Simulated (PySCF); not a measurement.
# PBE/STO-3G run of H2S2

Aim: the vertical ionisation energy of H2S2 at PBE/STO-3G, from 2 runs. Input form: a Python script.

The results are computed with PySCF 2.14.0.

8 further runs of the same task are left out: 8 set aside as unsound or not needed.

**1. Starting point**

H2S2 has 4 atoms, charge 0, and is taken as a singlet. Geometry: relaxed at GFN2-xTB.

Bond lengths: S1–S2 2.045 Å, S1–H3 1.340 Å, S2–H4 1.340 Å. Angles: S1–S2–H4 98.2°, S2–S1–H3 98.1°.

**2. The energy at PBE/STO-3G**

The input, input.py:

```python
from pyscf import gto, dft

mol = gto.M(
    atom='''
S   -0.427380  -0.511820  -0.893940
S   -0.422510   0.717510   0.740680
H    0.706880  -0.077850  -1.459730
H    0.143010  -0.127830   1.612990
''',
    basis='sto-3g',
    max_memory=1860,
    verbose=4,
    spin=0,
)

mf = dft.RKS(mol, xc='pbe')
mf.conv_tol = 1e-10
mf.grids.level = 5
mf.kernel()
if not mf.converged:
    mf = mf.newton().run(mf.mo_coeff, mf.mo_occ)

e_tot = mf.e_tot
print(f'total energy: {e_tot:.8f} hartree')
```

Command:

```console
OMP_NUM_THREADS=1 python input.py
```

What it wrote:

```text
PySCF version 2.14.0

[INPUT] num. atoms = 4
[INPUT] num. electrons = 34
[INPUT] charge = 0
[INPUT] spin (= nelec alpha-beta = 2S) = 0
[INPUT] symmetry False subgroup None
[INPUT] Mole.unit = angstrom
[INPUT] Symbol           X                Y                Z      unit          X                Y                Z       unit  Magmom
[INPUT]  1 S     -0.427380000000  -0.511820000000  -0.893940000000 AA   -0.807631151117  -0.967199625075  -1.689301771794 Bohr   0.0
[INPUT]  2 S     -0.422510000000   0.717510000000   0.740680000000 AA   -0.798428184890   1.355897391637   1.399682345943 Bohr   0.0
[INPUT]  3 H      0.706880000000  -0.077850000000  -1.459730000000 AA    1.335809602933  -0.147115178797  -2.758489915811 Bohr   0.0
[INPUT]  4 H      0.143010000000  -0.127830000000   1.612990000000 AA    0.270249733074  -0.241563690503   3.048109341662 Bohr   0.0

nuclear repulsion = 85.5583699658017
number of shells = 12
number of NR pGTOs = 60
number of NR cGTOs = 20
basis = sto-3g
ecp = {}

******** <class 'pyscf.dft.rks.RKS'> ********
method = RKS
initial guess = minao
damping factor = 0
level_shift factor = 0
DIIS = <class 'pyscf.scf.diis.CDIIS'>
diis_start_cycle = 1
diis_space = 8
diis_damp = 0
SCF conv_tol = 1e-10
SCF conv_tol_grad = None
SCF max_cycles = 50
direct_scf = True
direct_scf_tol = 1e-13
XC library pyscf.dft.libxc version 7.0.0
    S. Lehtola, C. Steigemann, M. J.T. Oliveira, and M. A.L. Marques.,  SoftwareX 7, 1–5 (2018)
XC functionals = pbe
    J. P. Perdew, K. Burke, and M. Ernzerhof.,  Phys. Rev. Lett. 77, 3865 (1996)
    J. P. Perdew, K. Burke, and M. Ernzerhof.,  Phys. Rev. Lett. 78, 1396 (1997)
    J. P. Perdew, K. Burke, and M. Ernzerhof.,  Phys. Rev. Lett. 77, 3865 (1996)
    J. P. Perdew, K. Burke, and M. Ernzerhof.,  Phys. Rev. Lett. 78, 1396 (1997)
radial grids:
    Treutler-Ahlrichs [JCP 102, 346 (1995); DOI:10.1063/1.469408] (M4) radial grids

becke partition: Becke, JCP 88, 2547 (1988); DOI:10.1063/1.454033
pruning grids: <function nwchem_prune>
grids dens level: 5
symmetrized grids: False
atomic radii adjust function: <function treutler_atomic_radii_adjust>
small_rho_cutoff = 0
Set gradient conv threshold to 1e-05
Initial guess from minao.
tot grids = 133176
init E= -788.098035654253
  HOMO = -0.228219664469632  LUMO = 0.00331403068648559  gap/eV = 6.30035
cycle= 1 E= -788.336824611128  delta_E= -0.239  |g|= 0.175  |ddm|= 2.61
  HOMO = -0.0606494242256193  LUMO = 0.142760382327334  gap/eV = 5.53506
cycle= 2 E= -788.342295780727  delta_E= -0.00547  |g|= 0.153  |ddm|= 0.852
  HOMO = -0.0817977383231824  LUMO = 0.117415217131309  gap/eV = 5.42086
cycle= 3 E= -788.354076653968  delta_E= -0.0118  |g|= 0.0095  |ddm|= 0.384
  HOMO = -0.0802013860754722  LUMO = 0.119555885145901  gap/eV = 5.43567
cycle= 4 E= -788.354131327014  delta_E= -5.47e-05  |g|= 0.000515  |ddm|= 0.031
  HOMO = -0.0802391048177573  LUMO = 0.119508056663333  gap/eV = 5.43540
cycle= 5 E= -788.354131519382  delta_E= -1.92e-07  |g|= 4.19e-05  |ddm|= 0.00213
  HOMO = -0.0802510759046591  LUMO = 0.119492389410844  gap/eV = 5.43530
cycle= 6 E= -788.354131520426  delta_E= -1.04e-09  |g|= 2.02e-05  |ddm|= 0.000196
  HOMO = -0.0802513777598524  LUMO = 0.119492108458546  gap/eV = 5.43530
cycle= 7 E= -788.354131520623  delta_E= -1.97e-10  |g|= 5.74e-06  |ddm|= 5.87e-05
  HOMO = -0.0802515492764616  LUMO = 0.119491988869168  gap/eV = 5.43530
cycle= 8 E= -788.354131520641  delta_E= -1.8e-11  |g|= 1.94e-07  |ddm|= 1.43e-05
  HOMO = -0.0802515423117779  LUMO = 0.119491983086652  gap/eV = 5.43530
Extra cycle  E= -788.354131520641  delta_E= 4.55e-13  |g|= 1.17e-07  |ddm|= 1.46e-06
converged SCF energy = -788.354131520641
total energy: -788.35413152 hartree
```

It took 2.4 s on 1 thread of Arm Neoverse V1, shared host; peak memory 0.2 GiB.

**3. The doublet cation at the same level**

The input, run.py:

```python
from pyscf import gto, dft

system = gto.M(
    atom=[
    ('S', (-0.427380, -0.511820, -0.893940)),
    ('S', (-0.422510, 0.717510, 0.740680)),
    ('H', (0.706880, -0.077850, -1.459730)),
    ('H', (0.143010, -0.127830, 1.612990)),
],
    verbose=3,
    basis='sto-3g',
    charge=1,
    max_memory=1860,
    spin=1,
)

myscf = dft.UKS(system)
myscf.xc = 'pbe'
myscf.grids.level = 5
myscf.conv_tol = 1e-10
myscf.kernel()
if not myscf.converged:
    myscf = myscf.newton().run(myscf.mo_coeff, myscf.mo_occ)

e_tot = myscf.e_tot
print('E = %.10f Eh' % e_tot)
```

Command:

```console
OMP_NUM_THREADS=1 python run.py
```

What it wrote:

```text
WARN: HOMO -0.22821966446963 >= LUMO -0.228219664469629

converged SCF energy = -788.107952802425  <S^2> = 0.75017451  2S+1 = 2.0001745
E = -788.1079528024 Eh
```

Wall time 5.1 s (1 thread of Arm Neoverse V1, shared host); peak memory 0.21 GiB.

**4. Results**

At PBE/STO-3G:

```
                                          quantity          value
                        singlet H2S2: total energy  -788.35413 Eh
                       singlet H2S2: dipole moment         1.08 D
                         singlet H2S2: HOMO energy       -2.18 eV
                         singlet H2S2: LUMO energy        3.25 eV
                       singlet H2S2: HOMO–LUMO gap        5.44 eV
                      doublet cation: total energy  -788.10795 Eh
doublet cation: HOMO energy (highest over α and β)      -11.33 eV
 doublet cation: LUMO energy (lowest over α and β)      -11.17 eV
                              doublet cation: ⟨S²⟩          0.750
vertical ionisation energy (to the doublet cation)       6.699 eV
```

What this shows: The vertical ionisation energy comes to 6.70 eV (154 kcal/mol). The negative HOMO energy of the first species, 2.18 eV, lies 4.52 eV below that difference. In a minimal basis such a difference can be off by several eV, whatever the method.
